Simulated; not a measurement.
## AlRu: computed property card

AlRu:
```
CELL_PARAMETERS angstrom
      2.97629     0.00000     0.00000
      0.00000     2.97629     0.00000
      0.00000     0.00000     2.97629
ATOMIC_POSITIONS crystal
  Al 0.00000 0.00000 0.00000
  Ru 0.50000 0.50000 0.50000
```

Space group Pm-3m (No. 221), CsCl type; conventional cell a = b = c = 2.9763 Å, α = β = γ = 90.00°.

Method: plane-wave PAW PBEsol. Geometry: relaxed at this level of theory. Other levels are named where they apply.

Cell and energy:

```
Quantity                                                      Result
-----------------------------------------------------  -------------
Volume per atom                                             13.18 Å³
Density                                                   8.07 g/cm³
Formation energy from the elements (no fitted shifts)  -0.62 eV/atom
```

Electronic structure:

```
Quantity                                                                     Value
------------------------------------  --------------------------------------------
Electronic character                                             metallic (no gap)
Density of states at the Fermi level  0.79 states/eV per atom (mean over ±0.08 eV)
```

Mechanics:

```
Property                                                                      Result
--------------------------------------------  --------------------------------------
Bulk modulus (Birch–Murnaghan fit)                                           219 GPa
Pressure derivative B′                                                           4.4
Elastic constants (relaxed ions, GPa)                C11 = 340, C12 = 159, C44 = 136
Mechanical stability                          stable (all eigenvalues of C positive)
Hill bulk and shear moduli                                           219 and 116 GPa
Young's modulus                                                              295 GPa
Poisson's ratio                                                                 0.28
Debye temperature from the elastic constants                                   531 K
```

Phonons:

```
Property                                               Result
-------------------------------  ----------------------------
Highest zone-centre frequency                        321 cm⁻¹
Zone-centre stability                  no imaginary mode at Γ
Dynamical stability on the path  stable (no imaginary branch)
Zero-point energy                               44.2 meV/atom
Vibrational entropy at 300 K          25.3 J/(K·mol of atoms)
```

Measured values beside these (the calculation is for a static lattice, so differences also hold thermal and zero-point effects unless the basis says static lattice):

| quantity | measured | PBEsol | basis and source |
|---|---|---|---|
| ΔH_f (eV/atom) | -0.64 | -0.62 | room temperature; 298 K; as given in Amanda Wang, Ryan Kingsbury, Matthew McDermott et al., Scientific Reports (2021), doi:10.1038/s41598-021-94550-5 |

Symmetry was held in the PBEsol relaxation. The run is not spin-polarised. As this level gives no gap, shear constants depend on the k-mesh and smearing (Fermi–Dirac, 0.1 eV here). As this level gives no gap, phonon frequencies hold no LO–TO term and depend on the k-mesh and smearing (Fermi–Dirac, 0.1 eV here). The references are the lowest solids computed at this level, not always the standard phases. Spin–orbit coupling is left out wherever it is not named.

Potentials: the later of the program's two PAW sets.
